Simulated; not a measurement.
Si2Mo (MoSi2 or CaC2 type, I4/mmm), DFT-LDA with PAW potentials, all energies at zero smearing, with the estimated change up to a 700 eV cutoff added, with one set of potentials and settings (totals compare only within such a set). Cell of 3 atoms (2 Si, 1 Mo): -6061.957 eV.

| element | reference phase | E (eV/atom) |
|---|---|---|
| Si | Fd-3m, 2 atoms in the cell | -608.6500 |
| Mo | Im-3m, 1 atoms in the cell | -4842.8866 |

Formation energy per atom, worked out: (-6061.957 − 2×(-608.6500) − 1×(-4842.8866))/3 = -0.590 eV/atom (-57 kJ per mol of atoms), at 0 K, without zero-point energy or fitted corrections.

Measured, for comparison: ΔH_f (eV/atom) -0.50 [room temperature; 298 K; as given in Amanda Wang, Ryan Kingsbury, Matthew McDermott et al., Scientific Reports (2021), doi:10.1038/s41598-021-94550-5] against -0.59. The calculation is for a static lattice.

The LDA relaxation kept the symmetry of its start. No spin polarisation was allowed. The references are the lowest solids computed at this level, not always the standard phases.

Potentials: the earlier of the program's two PAW sets. The files were generated under PBE; for other functionals the program regenerates the frozen cores, and for LDA and PBEsol the local potential too.
